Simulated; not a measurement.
According to PBE+D3(BJ) (plane waves, PAW), Al in the fcc (Cu type) structure (Fm-3m) relaxes to a = 3.982 Å. Al has 12 nearest neighbours from 2.82 Å (cuboctahedral).

Electronic character: metallic (no gap).

An equation-of-state fit gives a bulk modulus of 85.4 GPa. The relaxed-ion elastic constants in GPa are C11 = 128, C12 = 65.8, C44 = 41.0. The elastic constants imply a Debye temperature near 478 K.

Measured, for comparison: a (Å) 4.018 [static lattice; 0 K; as given in Daniel Mejia-Rodriguez, S. B. Trickey, Physical review. B. (2018), arXiv:1807.09216] against 3.982; B₀ (GPa) 80.8 [static lattice; 0 K; as given in H. Levämäki, M. P. J. Punkkinen, K. Kokko et al., Physical Review B (2014), arXiv:1402.3671] against 85.4; C11 (GPa) 114 [0 K or low temperature; 0 K; as given in Changle Li, Song Lu, Levente Vitos, Scripta Materialia (2021), arXiv:2102.01972] against 128. The calculation is for a static lattice.

The PBE+D3(BJ) relaxation kept the symmetry of its start. The pairwise dispersion correction was not fitted to metals. As this level gives no gap, shear constants depend on the k-mesh and smearing (Fermi–Dirac, 0.1 eV here).

Potentials: the later of the program's two PAW sets.
